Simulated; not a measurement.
# LiS+ (triplet): PBE, r2SCAN, PBE0, B3LYP, wB97M-V, B2PLYP, RPA-PBE over vertical gaps between states, cc-pVDZ

Aim: run LiS+ (triplet) with these functionals over vertical gaps between states, and hold them against the top wave-function level at the same points.

Computed with an electronic-structure code, Gaussian basis. Level: cc-pVDZ, all electrons in the functionals, frozen cores in the correlation of double hybrids and RPA.

Plan: PBE, r2SCAN, PBE0, B3LYP, wB97M-V, B2PLYP, RPA-PBE, at charge 1, triplet; charge 1, singlet; charge 1, quintet.

18 further runs of the same task are left out: 6 for a known fault of the program, 3 that didn't finish, 9 set aside as unsound or not needed. Runs told in other sessions of the task aren't counted.

## Step 1: The system

The geometry is a PBE0/def2-TZVP stationary point (not a proven minimum).

2 atoms, charge 1, spin multiplicity 3.

Atoms are counted from 1 here; the program's logs count them from 0.

Bond lengths: S1–Li2 2.449 Å.

No dispersion term is added; wB97M-V holds VV10 nonlocal correlation. B3LYP takes the VWN-RPA correlation.

The geometry shown and the zero of energy belong to the point charge 1, triplet. The yardstick, FCI, and other wave-function levels (R restricted, U unrestricted, valence and pair active spaces) come from earlier runs.

## Step 2: PBE, charge 1, triplet

Contents of in.yaml:

```yaml
crystal:
  periodic: [false, false, false]
  atoms:
    - {symbol: S, position_ang: [0.000000, 0.000000, 0.000000]}
    - {symbol: Li, position_ang: [0.000000, 0.000000, 2.448900]}
basis:
  gaussian: {orbitals: cc-pVDZ}
total_charge: 1
magnetization: {spin_polarized: true, initial_magnetization: 2}
hamiltonian: {xc: {name: PBE}}
output: {orbitals: {seedname: orbitals}}
```

Run with:

```sh
$ dft run in.yaml --threads 1 --pin off --events-out ev --progress --plain --max-ram 2393MiB
```

The program printed:

```text
Functional definition: PBE
  name "PBE"
  cite "Perdew, Burke & Ernzerhof, Phys. Rev. Lett. 77, 3865 (1996) doi:10.1103/PhysRevLett.77.3865"
  parent pbe
  parameter kappa = 0.804
  parameter beta = 0.06672455060314922
  exchange = pbe_x(kappa = kappa, mu = beta*pi^2/3)
  correlation = pbe_c(beta = beta)
376 factors; their error is unknown
mean field evaluation 1: about -11024.4400 eV, gradient 1.7e1 eV
mean field evaluation 2: about -11025.0084 eV, gradient 1.5e1 eV
mean field evaluation 4: about -11026.5417 eV, gradient 3.4e-1 eV
mean field evaluation 8: about -11026.5233 eV, gradient 1.9e-4 eV
mean field evaluation 16: about -11025.7826 eV, gradient 1.2e-4 eV
mean field -11026.52328079 eV, -405.2172565230 hartree, gradient 2.2e-5 eV, S^2 2.003242; 4 other end points of the search recorded, 0 dependent functions left out
reference -11026.52336757 eV, -405.2172597122 hartree; 10, 8 occupied and 22, 24 virtual orbitals, 376 factors
Total energy: -11026.52336757 eV, -405.2172597122 hartree
```

Run time: 1.5 s. Hardware: 1 thread of Arm Neoverse V1, shared host.

From the report: ⟨S²⟩ of the determinant 2.003 (pure triplet: 2.00).

## Step 3: PBE, charge 1, singlet

Edit in.yaml of step 2 so:

```diff
@@ -8,3 +8,3 @@
 total_charge: 1
-magnetization: {spin_polarized: true, initial_magnetization: 2}
+magnetization: {spin_polarized: true, initial_magnetization: 0}
 hamiltonian: {xc: {name: PBE}}
```

The command is unchanged.

The program printed:

```text
Functional definition: PBE
  name "PBE"
  cite "Perdew, Burke & Ernzerhof, Phys. Rev. Lett. 77, 3865 (1996) doi:10.1103/PhysRevLett.77.3865"
  parent pbe
  parameter kappa = 0.804
  parameter beta = 0.06672455060314922
  exchange = pbe_x(kappa = kappa, mu = beta*pi^2/3)
  correlation = pbe_c(beta = beta)
376 factors; their error is unknown
mean field evaluation 1: about -11022.4969 eV, gradient 1.7e1 eV
mean field evaluation 2: about -11023.0846 eV, gradient 1.6e1 eV
mean field evaluation 4: about -11024.5577 eV, gradient 4.9e0 eV
mean field evaluation 8: about -11024.6796 eV, gradient 2.7e0 eV
mean field evaluation 16: about -11024.8850 eV, gradient 1.1e0 eV
mean field evaluation 32: about -11024.7176 eV, gradient 2.2e-2 eV
mean field evaluation 64: about -11025.2173 eV, gradient 4.1e0 eV
mean field evaluation 96: about -11025.3871 eV, gradient 3.1e-1 eV
mean field -11026.09639328 eV, -405.2015686966 hartree, gradient 1.6e-5 eV, S^2 1.005667; 11 other end points of the search recorded, 0 dependent functions left out
reference -11026.09647906 eV, -405.2015718487 hartree; 9, 9 occupied and 23, 23 virtual orbitals, 376 factors
Total energy: -11026.09647906 eV, -405.2015718487 hartree
```

Run time: 4.9 s. Hardware: 1 thread of Arm Neoverse V1, shared host.

From the report: ⟨S²⟩ of the determinant 1.006 (pure singlet: 0.00). The determinant of PBE (⟨S²⟩ 1.01) is far from a pure spin state, so its energy mixes those of several spin states; that is harmless only where they are near-degenerate.

From charge 1, triplet: +0.427 eV.

## Step 4: PBE, charge 1, quintet

Edit in.yaml of step 3 so:

```diff
@@ -8,3 +8,3 @@
 total_charge: 1
-magnetization: {spin_polarized: true, initial_magnetization: 0}
+magnetization: {spin_polarized: true, initial_magnetization: 4}
 hamiltonian: {xc: {name: PBE}}
```

Launched as before.

The program printed:

```text
Functional definition: PBE
  name "PBE"
  cite "Perdew, Burke & Ernzerhof, Phys. Rev. Lett. 77, 3865 (1996) doi:10.1103/PhysRevLett.77.3865"
  parent pbe
  parameter kappa = 0.804
  parameter beta = 0.06672455060314922
  exchange = pbe_x(kappa = kappa, mu = beta*pi^2/3)
  correlation = pbe_c(beta = beta)
376 factors; their error is unknown
mean field evaluation 1: about -11019.2338 eV, gradient 7.4e0 eV
mean field evaluation 2: about -11019.4655 eV, gradient 4.8e0 eV
mean field evaluation 4: about -11019.6206 eV, gradient 6.8e-2 eV
mean field evaluation 8: about -11019.5999 eV, gradient 5.8e-4 eV
mean field evaluation 16: about -11018.5959 eV, gradient 9.2e-3 eV
mean field evaluation 32: about -11018.5989 eV, gradient 4.0e-3 eV
mean field -11019.59994680 eV, -404.9628286918 hartree, gradient 8.3e-6 eV, S^2 6.000169; 4 other end points of the search recorded, 0 dependent functions left out
reference -11019.59999516 eV, -404.9628304689 hartree; 11, 7 occupied and 21, 25 virtual orbitals, 376 factors
Total energy: -11019.59999516 eV, -404.9628304689 hartree
```

It took 2.5 s on 1 thread of Arm Neoverse V1, shared host.

From the report: ⟨S²⟩ of the determinant 6.000 (pure quintet: 6.00).

From charge 1, triplet: +6.923 eV.

## Step 5: r2SCAN, charge 1, triplet

Contents of in.yaml:

```yaml
crystal:
  periodic: [false, false, false]
  atoms:
    - {symbol: S, position_ang: [0.000000, 0.000000, 0.000000]}
    - {symbol: Li, position_ang: [0.000000, 0.000000, 2.448900]}
basis:
  gaussian: {orbitals: cc-pVDZ}
total_charge: 1
magnetization: {spin_polarized: true, initial_magnetization: 2}
hamiltonian: {xc: {name: r2SCAN}}
```

Launched as before.

The program printed:

```text
Functional definition: r2SCAN
  name "r2SCAN"
  cite "Furness, Kaplan, Ning, Perdew & Sun, J. Phys. Chem. Lett. 11, 8208 (2020) doi:10.1021/acs.jpclett.0c02405"
  cite "Furness, Kaplan, Ning, Perdew & Sun, J. Phys. Chem. Lett. 11, 9248 (2020) doi:10.1021/acs.jpclett.0c03077"
  parent r2scan
  parameter k0 = 0.174
  parameter k1 = 0.065
  parameter a1 = 4.9479
  exchange = r2scan_x(k0 = k0, k1 = k1, a1 = a1)
  correlation = r2scan_c
376 factors; their error is unknown
mean field evaluation 1: about -11029.4540 eV, gradient 1.5e1 eV
mean field evaluation 2: about -11030.4975 eV, gradient 1.0e1 eV
mean field evaluation 4: about -11031.1128 eV, gradient 1.8e-1 eV
mean field evaluation 8: about -11031.0916 eV, gradient 1.1e-3 eV
mean field evaluation 16: about -11030.3701 eV, gradient 1.2e-1 eV
mean field evaluation 32: about -11030.1638 eV, gradient 4.7e0 eV
mean field -11031.09158086 eV, -405.3851384540 hartree, gradient 2.5e-5 eV, S^2 2.006005; 5 other end points of the search recorded, 0 dependent functions left out
reference -11031.09161499 eV, -405.3851397086 hartree; 10, 8 occupied and 22, 24 virtual orbitals, 376 factors
Total energy: -11031.09161499 eV, -405.3851397086 hartree
```

Run time: 4.2 s. Hardware: 1 thread of Arm Neoverse V1, shared host.

From the report: ⟨S²⟩ of the determinant 2.006 (pure triplet: 2.00).

## Step 6: r2SCAN, charge 1, singlet

Edit in.yaml of step 5 so:

```diff
@@ -8,3 +8,3 @@
 total_charge: 1
-magnetization: {spin_polarized: true, initial_magnetization: 2}
+magnetization: {spin_polarized: true, initial_magnetization: 0}
 hamiltonian: {xc: {name: r2SCAN}}
```

Same command.

The program printed, shortened:

```text
Functional definition: r2SCAN
  name "r2SCAN"
  cite "Furness, Kaplan, Ning, Perdew & Sun, J. Phys. Chem. Lett. 11, 8208 (2020) doi:10.1021/acs.jpclett.0c02405"
  cite "Furness, Kaplan, Ning, Perdew & Sun, J. Phys. Chem. Lett. 11, 9248 (2020) doi:10.1021/acs.jpclett.0c03077"
  parent r2scan
[...]
376 factors; their error is unknown
[...]
mean field -11030.68883773 eV, -405.3703379170 hartree, gradient 2.3e-6 eV, S^2 1.011180; 10 other end points of the search recorded, 0 dependent functions left out
reference -11030.68887077 eV, -405.3703391313 hartree; 9, 9 occupied and 23, 23 virtual orbitals, 376 factors
Total energy: -11030.68887077 eV, -405.3703391313 hartree
```

Wall time 11 s (1 thread of Arm Neoverse V1, shared host).

From the report: ⟨S²⟩ of the determinant 1.011 (pure singlet: 0.00). The determinant of r2SCAN (⟨S²⟩ 1.01) is far from a pure spin state, so its energy mixes those of several spin states; that is harmless only where they are near-degenerate.

From charge 1, triplet: +0.403 eV.

## Step 7: r2SCAN, charge 1, quintet

Edit in.yaml of step 6 so:

```diff
@@ -8,3 +8,3 @@
 total_charge: 1
-magnetization: {spin_polarized: true, initial_magnetization: 0}
+magnetization: {spin_polarized: true, initial_magnetization: 4}
 hamiltonian: {xc: {name: r2SCAN}}
```

Launched as before.

The program printed:

```text
Functional definition: r2SCAN
  name "r2SCAN"
  cite "Furness, Kaplan, Ning, Perdew & Sun, J. Phys. Chem. Lett. 11, 8208 (2020) doi:10.1021/acs.jpclett.0c02405"
  cite "Furness, Kaplan, Ning, Perdew & Sun, J. Phys. Chem. Lett. 11, 9248 (2020) doi:10.1021/acs.jpclett.0c03077"
  parent r2scan
  parameter k0 = 0.174
  parameter k1 = 0.065
  parameter a1 = 4.9479
  exchange = r2scan_x(k0 = k0, k1 = k1, a1 = a1)
  correlation = r2scan_c
376 factors; their error is unknown
mean field evaluation 1: about -11023.7857 eV, gradient 6.2e0 eV
mean field evaluation 2: about -11023.9672 eV, gradient 3.2e0 eV
mean field evaluation 4: about -11024.0336 eV, gradient 9.8e-2 eV
mean field evaluation 8: about -11024.0089 eV, gradient 3.0e-3 eV
mean field evaluation 16: about -11023.0155 eV, gradient 3.2e-2 eV
mean field -11024.00886679 eV, -405.1248535129 hartree, gradient 6.8e-5 eV, S^2 6.000409; 3 other end points of the search recorded, 0 dependent functions left out
reference -11024.00889259 eV, -405.1248544612 hartree; 11, 7 occupied and 21, 25 virtual orbitals, 376 factors
Total energy: -11024.00889259 eV, -405.1248544612 hartree
```

Run time: 4.9 s. Hardware: 1 thread of Arm Neoverse V1, shared host.

From the report: ⟨S²⟩ of the determinant 6.000 (pure quintet: 6.00).

From charge 1, triplet: +7.083 eV.

## Step 8: PBE0, charge 1, triplet

Edit in.yaml of step 7 so:

```diff
@@ -8,3 +8,4 @@
 total_charge: 1
-magnetization: {spin_polarized: true, initial_magnetization: 4}
-hamiltonian: {xc: {name: r2SCAN}}
+magnetization: {spin_polarized: true, initial_magnetization: 2}
+hamiltonian: {xc: {name: PBE0}}
+output: {orbitals: {seedname: orbitals}}
```

The command is unchanged.

The program printed:

```text
Functional definition: PBE0
  name "PBE0"
  cite "Adamo & Barone, J. Chem. Phys. 110, 6158 (1999) doi:10.1063/1.478522"
  cite "Perdew, Burke & Ernzerhof, Phys. Rev. Lett. 77, 3865 (1996) doi:10.1103/PhysRevLett.77.3865"
  parent pbe
  parameter a = 0.25
  parameter kappa = 0.804
  parameter beta = 0.06672455060314922
  exchange = (1 - a)*pbe_x(kappa = kappa, mu = beta*pi^2/3) + a*exact_x
  correlation = pbe_c(beta = beta)
322 factors; integrals over basis functions are off by at most 3.3e-4 eV
mean field evaluation 1: about -11026.2274 eV, gradient 1.4e1 eV
mean field evaluation 2: about -11027.2581 eV, gradient 8.1e0 eV
mean field evaluation 4: about -11027.6538 eV, gradient 2.8e-1 eV
mean field evaluation 8: about -11027.6682 eV, gradient 2.8e-3 eV
mean field evaluation 16: about -11027.6002 eV, gradient 1.2e0 eV
mean field -11027.66820163 eV, -405.2593315877 hartree, gradient 5.5e-6 eV, S^2 2.004170; 1 other end points of the search recorded, 0 dependent functions left out
reference -11027.66826160 eV, -405.2593337916 hartree; 10, 8 occupied and 22, 24 virtual orbitals, 322 factors
Total energy: -11027.66826160 eV, -405.2593337916 hartree
```

Run time: 0.99 s. Hardware: 1 thread of Arm Neoverse V1, shared host.

From the report: ⟨S²⟩ of the determinant 2.004 (pure triplet: 2.00).

## Step 9: PBE0, charge 1, singlet

Edit in.yaml of step 8 so:

```diff
@@ -8,3 +8,3 @@
 total_charge: 1
-magnetization: {spin_polarized: true, initial_magnetization: 2}
+magnetization: {spin_polarized: true, initial_magnetization: 0}
 hamiltonian: {xc: {name: PBE0}}
```

Launched as before.

The program printed, shortened:

```text
Functional definition: PBE0
  name "PBE0"
  cite "Adamo & Barone, J. Chem. Phys. 110, 6158 (1999) doi:10.1063/1.478522"
  cite "Perdew, Burke & Ernzerhof, Phys. Rev. Lett. 77, 3865 (1996) doi:10.1103/PhysRevLett.77.3865"
  parent pbe
[...]
322 factors; integrals over basis functions are off by at most 3.3e-4 eV
[...]
mean field -11027.22846015 eV, -405.2431713865 hartree, gradient 2.6e-5 eV, S^2 1.008084; 6 other end points of the search recorded, 0 dependent functions left out
reference -11027.22851910 eV, -405.2431735530 hartree; 9, 9 occupied and 23, 23 virtual orbitals, 322 factors
Total energy: -11027.22851910 eV, -405.2431735530 hartree
```

Run time: 2.8 s. Hardware: 1 thread of Arm Neoverse V1, shared host.

From the report: ⟨S²⟩ of the determinant 1.008 (pure singlet: 0.00). The determinant of PBE0 (⟨S²⟩ 1.01) is far from a pure spin state, so its energy mixes those of several spin states; that is harmless only where they are near-degenerate.

From charge 1, triplet: +0.440 eV.

## Step 10: PBE0, charge 1, quintet

Edit in.yaml of step 9 so:

```diff
@@ -8,3 +8,3 @@
 total_charge: 1
-magnetization: {spin_polarized: true, initial_magnetization: 0}
+magnetization: {spin_polarized: true, initial_magnetization: 4}
 hamiltonian: {xc: {name: PBE0}}
```

The command is unchanged.

The program printed:

```text
Functional definition: PBE0
  name "PBE0"
  cite "Adamo & Barone, J. Chem. Phys. 110, 6158 (1999) doi:10.1063/1.478522"
  cite "Perdew, Burke & Ernzerhof, Phys. Rev. Lett. 77, 3865 (1996) doi:10.1103/PhysRevLett.77.3865"
  parent pbe
  parameter a = 0.25
  parameter kappa = 0.804
  parameter beta = 0.06672455060314922
  exchange = (1 - a)*pbe_x(kappa = kappa, mu = beta*pi^2/3) + a*exact_x
  correlation = pbe_c(beta = beta)
322 factors; integrals over basis functions are off by at most 3.3e-4 eV
mean field evaluation 1: about -11020.5063 eV, gradient 5.1e0 eV
mean field evaluation 2: about -11020.6377 eV, gradient 2.1e0 eV
mean field evaluation 4: about -11020.6656 eV, gradient 2.8e-1 eV
mean field evaluation 8: about -11020.7112 eV, gradient 1.8e-2 eV
mean field evaluation 16: about -11020.7112 eV, gradient 7.8e-5 eV
mean field -11020.71123722 eV, -405.0036678613 hartree, gradient 7.8e-5 eV, S^2 6.000224; 0 other end points of the search recorded, 0 dependent functions left out
reference -11020.71127308 eV, -405.0036691792 hartree; 11, 7 occupied and 21, 25 virtual orbitals, 322 factors
Total energy: -11020.71127308 eV, -405.0036691792 hartree
```

Wall time 1.1 s (1 thread of Arm Neoverse V1, shared host).

From the report: ⟨S²⟩ of the determinant 6.000 (pure quintet: 6.00).

From charge 1, triplet: +6.957 eV.

## Step 11: B3LYP, charge 1, triplet

Contents of in.yaml:

```yaml
crystal:
  periodic: [false, false, false]
  atoms:
    - {symbol: S, position_ang: [0.000000, 0.000000, 0.000000]}
    - {symbol: Li, position_ang: [0.000000, 0.000000, 2.448900]}
basis:
  gaussian: {orbitals: cc-pVDZ}
total_charge: 1
magnetization: {spin_polarized: true, initial_magnetization: 2}
hamiltonian: {xc: {name: B3LYP}}
```

Same command.

The program printed, shortened:

```text
Functional definition: B3LYP
  name "B3LYP"
  cite "Stephens, Devlin, Chabalowski & Frisch, J. Phys. Chem. 98, 11623 (1994) doi:10.1021/j100096a001"
  cite "Becke, Phys. Rev. A 38, 3098 (1988) doi:10.1103/PhysRevA.38.3098"
  cite "Lee, Yang & Parr, Phys. Rev. B 37, 785 (1988) doi:10.1103/PhysRevB.37.785"
  cite "Vosko, Wilk & Nusair, Can. J. Phys. 58, 1200 (1980) doi:10.1139/p80-159"
[...]
322 factors; integrals over basis functions are off by at most 3.3e-4 eV
[...]
mean field -11032.62343533 eV, -405.4414330675 hartree, gradient 1.6e-5 eV, S^2 2.003391; 1 other end points of the search recorded, 0 dependent functions left out
reference -11032.62374675 eV, -405.4414445121 hartree; 10, 8 occupied and 22, 24 virtual orbitals, 322 factors
Total energy: -11032.62374675 eV, -405.4414445121 hartree
```

Run time: 1.1 s. Hardware: 1 thread of Arm Neoverse V1, shared host.

From the report: ⟨S²⟩ of the determinant 2.003 (pure triplet: 2.00).

## Step 12: B3LYP, charge 1, singlet

Edit in.yaml of step 11 so:

```diff
@@ -8,3 +8,3 @@
 total_charge: 1
-magnetization: {spin_polarized: true, initial_magnetization: 2}
+magnetization: {spin_polarized: true, initial_magnetization: 0}
 hamiltonian: {xc: {name: B3LYP}}
```

Same command.

The program printed, shortened:

```text
Functional definition: B3LYP
  name "B3LYP"
  cite "Stephens, Devlin, Chabalowski & Frisch, J. Phys. Chem. 98, 11623 (1994) doi:10.1021/j100096a001"
  cite "Becke, Phys. Rev. A 38, 3098 (1988) doi:10.1103/PhysRevA.38.3098"
  cite "Lee, Yang & Parr, Phys. Rev. B 37, 785 (1988) doi:10.1103/PhysRevB.37.785"
  cite "Vosko, Wilk & Nusair, Can. J. Phys. 58, 1200 (1980) doi:10.1139/p80-159"
[...]
322 factors; integrals over basis functions are off by at most 3.3e-4 eV
[...]
mean field -11032.24221403 eV, -405.4274234433 hartree, gradient 2.8e-5 eV, S^2 1.006103; 9 other end points of the search recorded, 0 dependent functions left out
reference -11032.24252078 eV, -405.4274347162 hartree; 9, 9 occupied and 23, 23 virtual orbitals, 322 factors
Total energy: -11032.24252078 eV, -405.4274347162 hartree
```

It took 5.5 s on 1 thread of Arm Neoverse V1, shared host.

From the report: ⟨S²⟩ of the determinant 1.006 (pure singlet: 0.00). The determinant of B3LYP (⟨S²⟩ 1.01) is far from a pure spin state, so its energy mixes those of several spin states; that is harmless only where they are near-degenerate.

From charge 1, triplet: +0.381 eV.

## Step 13: B3LYP, charge 1, quintet

Edit in.yaml of step 12 so:

```diff
@@ -8,3 +8,3 @@
 total_charge: 1
-magnetization: {spin_polarized: true, initial_magnetization: 0}
+magnetization: {spin_polarized: true, initial_magnetization: 4}
 hamiltonian: {xc: {name: B3LYP}}
```

Same command.

The program printed, shortened:

```text
Functional definition: B3LYP
  name "B3LYP"
  cite "Stephens, Devlin, Chabalowski & Frisch, J. Phys. Chem. 98, 11623 (1994) doi:10.1021/j100096a001"
  cite "Becke, Phys. Rev. A 38, 3098 (1988) doi:10.1103/PhysRevA.38.3098"
  cite "Lee, Yang & Parr, Phys. Rev. B 37, 785 (1988) doi:10.1103/PhysRevB.37.785"
  cite "Vosko, Wilk & Nusair, Can. J. Phys. 58, 1200 (1980) doi:10.1139/p80-159"
[...]
322 factors; integrals over basis functions are off by at most 3.3e-4 eV
[...]
mean field -11025.51815891 eV, -405.1803189751 hartree, gradient 8.3e-5 eV, S^2 6.000420; 0 other end points of the search recorded, 0 dependent functions left out
reference -11025.51836792 eV, -405.1803266562 hartree; 11, 7 occupied and 21, 25 virtual orbitals, 322 factors
Total energy: -11025.51836792 eV, -405.1803266562 hartree
```

It took 0.99 s on 1 thread of Arm Neoverse V1, shared host.

From the report: ⟨S²⟩ of the determinant 6.000 (pure quintet: 6.00).

From charge 1, triplet: +7.105 eV.

## Step 14: wB97M-V, charge 1, triplet

Edit in.yaml of step 13 so:

```diff
@@ -8,3 +8,4 @@
 total_charge: 1
-magnetization: {spin_polarized: true, initial_magnetization: 4}
-hamiltonian: {xc: {name: B3LYP}}
+magnetization: {spin_polarized: true, initial_magnetization: 2}
+hamiltonian: {xc: {name: wB97M-V}}
+output: {orbitals: {seedname: orbitals}}
```

Launched as before.

The program printed, shortened:

```text
Functional definition: wB97M-V
  name "wB97M-V"
  cite "Mardirossian & Head-Gordon, J. Chem. Phys. 144, 214110 (2016) doi:10.1063/1.4952647"
  cite "Becke, J. Chem. Phys. 107, 8554 (1997) doi:10.1063/1.475007"
  cite "Vydrov & Van Voorhis, J. Chem. Phys. 133, 244103 (2010) doi:10.1063/1.3521275"
  # Of w^i u^j: cxij and so on, Table III.
[...]
  gx(w, u) = 1 - cx + cx01*u + cx10*w
  gss(w, u) = css00 + css04*u^4 + css10*w + css20*w^2 + css43*w^4*u^3
  gos(w, u) = cos00 + cos10*w + (cos20 + cos21*u)*w^2 + (cos60 + cos61*u)*w^6
[...]
      + integral(e_c_pw_mod_opposite_spin*gos(b97_w_opposite, b97_u_opposite)) + vv10(b, c)
322 factors; integrals over basis functions are off by at most 3.3e-4 eV
133 factors; integrals over basis functions are off by at most 2.7e-5 eV
[...]
mean field -11031.24298086 eV, -405.3907023016 hartree, gradient 4.1e-5 eV, S^2 2.002672; 1 other end points of the search recorded, 0 dependent functions left out
reference -11031.24307458 eV, -405.3907057459 hartree; 10, 8 occupied and 22, 24 virtual orbitals, 322 factors
Total energy: -11031.24307458 eV, -405.3907057459 hartree
```

Wall time 4.9 s (1 thread of Arm Neoverse V1, shared host).

From the report: ⟨S²⟩ of the determinant 2.003 (pure triplet: 2.00).

[end of part 1 of 2]
